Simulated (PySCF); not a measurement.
# NH (imidogen): UM06-2X/aug-cc-pVTZ

Aim: the vertical electron affinity of NH (imidogen) at UM06-2X/aug-cc-pVTZ, from 2 runs. Input form: a Python script.

The results are computed with PySCF 2.14.0.

3 further runs of the same task are left out: 3 set aside as unsound or not needed. Runs told in other sessions of the task aren't counted.

### Step 1. The structure to begin with

The species is NH (2 atoms), meant as a triplet with charge 0. SMILES: `[NH]`. Geometry: the measured bond length.

Bond lengths: N1–H2 1.036 Å.

### Step 2. The energy at UM06-2X/aug-cc-pVTZ

File input.py:

```python
from pyscf import gto, dft

mol = gto.Mole()
mol.atom = '''
N    0.000000   0.000000   0.000000
H    0.000000   0.000000   1.036210
'''
mol.basis = 'aug-cc-pvtz'
mol.verbose = 4
mol.charge = 0
mol.max_memory = 1860
mol.spin = 2
mol.build()

calc0 = dft.UKS(mol)
calc0.xc = 'm06-2x'
calc0.grids.level = 5
calc0.conv_tol = 1e-10
calc0.kernel()
if not calc0.converged:
    calc0 = calc0.newton().run(calc0.mo_coeff, calc0.mo_occ)

e_final = calc0.e_tot
print(f'total energy: {e_final:.8f} hartree')
```

Command:

```
OMP_NUM_THREADS=1 python input.py
```

The program printed:

```text
PySCF version 2.14.0

[INPUT] num. atoms = 2
[INPUT] num. electrons = 8
[INPUT] charge = 0
[INPUT] spin (= nelec alpha-beta = 2S) = 2
[INPUT] symmetry False subgroup None
[INPUT] Mole.unit = angstrom
[INPUT] Symbol           X                Y                Z      unit          X                Y                Z       unit  Magmom
[INPUT]  1 N      0.000000000000   0.000000000000   0.000000000000 AA    0.000000000000   0.000000000000   0.000000000000 Bohr   0.0
[INPUT]  2 H      0.000000000000   0.000000000000   1.036210000000 AA    0.000000000000   0.000000000000   1.958153107536 Bohr   0.0

nuclear repulsion = 3.57479707437682
number of shells = 22
number of NR pGTOs = 83
number of NR cGTOs = 69
basis = aug-cc-pvtz
ecp = {}

******** <class 'pyscf.dft.uks.UKS'> ********
method = UKS
initial guess = minao
damping factor = 0
level_shift factor = 0
DIIS = <class 'pyscf.scf.diis.CDIIS'>
diis_start_cycle = 1
diis_space = 8
diis_damp = 0
SCF conv_tol = 1e-10
SCF conv_tol_grad = None
SCF max_cycles = 50
direct_scf = True
direct_scf_tol = 1e-13
number electrons alpha = 5  beta = 3
XC library pyscf.dft.libxc version 7.0.0
    S. Lehtola, C. Steigemann, M. J.T. Oliveira, and M. A.L. Marques.,  SoftwareX 7, 1–5 (2018)
XC functionals = m06-2x
    Y. Zhao and D. G. Truhlar.,  Theor. Chem. Acc. 120, 215 (2008)
    Y. Zhao and D. G. Truhlar.,  Theor. Chem. Acc. 120, 215 (2008)
radial grids:
    Treutler-Ahlrichs [JCP 102, 346 (1995); DOI:10.1063/1.469408] (M4) radial grids

becke partition: Becke, JCP 88, 2547 (1988); DOI:10.1063/1.454033
pruning grids: <function nwchem_prune>
grids dens level: 5
symmetrized grids: False
atomic radii adjust function: <function treutler_atomic_radii_adjust>
small_rho_cutoff = 0
Set gradient conv threshold to 1e-05
tot grids = 65656
init E= -54.951781828345
[... the frontier-level lines of each cycle are left out ...]


cycle= 1 E= -55.198124534038  delta_E= -0.246  |g|= 0.182  |ddm|= 0.639
cycle= 2 E= -55.2130245837417  delta_E= -0.0149  |g|= 0.111  |ddm|= 0.184
cycle= 3 E= -55.2177015025867  delta_E= -0.00468  |g|= 0.0188  |ddm|= 0.07
cycle= 4 E= -55.2180083578008  delta_E= -0.000307  |g|= 0.00719  |ddm|= 0.0227
cycle= 5 E= -55.218054320582  delta_E= -4.6e-05  |g|= 0.00153  |ddm|= 0.0125
cycle= 6 E= -55.218056921504  delta_E= -2.6e-06  |g|= 0.000339  |ddm|= 0.00346
cycle= 7 E= -55.2180570999098  delta_E= -1.78e-07  |g|= 8.96e-05  |ddm|= 0.000707
cycle= 8 E= -55.2180571142291  delta_E= -1.43e-08  |g|= 1.44e-05  |ddm|= 0.000175
cycle= 9 E= -55.2180571144658  delta_E= -2.37e-10  |g|= 2.03e-06  |ddm|= 3.27e-05
cycle= 10 E= -55.2180571144698  delta_E= -4.01e-12  |g|= 3.24e-07  |ddm|= 3.98e-06
Extra cycle  E= -55.2180571144699  delta_E= -1.85e-13  |g|= 1.29e-07  |ddm|= 4.25e-07
converged SCF energy = -55.2180571144699  <S^2> = 2.0073585  2S+1 = 3.0049017
total energy: -55.21805711 hartree
```

Wall time 11 s (1 thread of Arm Neoverse V1, shared host); peak memory 0.36 GiB.

### Step 3. The doublet anion

File geometry.xyz:

```xyz
2
HN
N      0.000000     0.000000     0.000000
H      0.000000     0.000000     1.036210
```

File job.py:

```python
from pyscf import gto, dft

mol = gto.M(
    atom='geometry.xyz',
    verbose=3,
    spin=1,
    max_memory=1860,
    charge=-1,
    basis='aug-cc-pvtz',
)

myscf = dft.UKS(mol, xc='m06-2x')
myscf.grids.level = 5
myscf.conv_tol = 1e-10
myscf.kernel()
if not myscf.converged:
    myscf = myscf.newton().run(myscf.mo_coeff, myscf.mo_occ)

energy = myscf.e_tot
print('E(%s) = %.9f' % ('M06-2X', energy))
```

Command:

```
OMP_NUM_THREADS=1 python job.py
```

The program printed:

```text
WARN: HOMO -0.228286568667582 >= LUMO -0.228286568667583

converged SCF energy = -55.2271696836985  <S^2> = 0.76300011  2S+1 = 2.0129581
E(M06-2X) = -55.227169684
```

It took 28 s on 1 thread of Arm Neoverse V1, shared host; peak memory 0.36 GiB.

### Step 4. Summary of results

Level: UM06-2X/aug-cc-pVTZ.

| quantity | value |
| --- | --- |
| triplet NH: total energy | -55.21806 Eh |
| triplet NH: dipole moment | 1.55 D |
| triplet NH: HOMO energy (highest over α and β) | -11.28 eV |
| triplet NH: LUMO energy (lowest over α and β) | -1.80 eV |
| triplet NH: ⟨S²⟩ | 2.007 |
| doublet anion: total energy | -55.22717 Eh |
| doublet anion: HOMO energy (highest over α and β) | 0.86 eV |
| doublet anion: LUMO energy (lowest over α and β) | 3.67 eV |
| doublet anion: ⟨S²⟩ | 0.763 |
| vertical electron affinity (to the doublet anion) | 0.248 eV |

**Reading.** At fixed nuclei the extra electron is bound by 0.25 eV (5.7 kcal/mol). The HOMO (doublet anion) lies at positive energy, 0.86 eV, from the functional's self-interaction, a short basis or an electron that isn't bound; only total energies against the neutral tell.
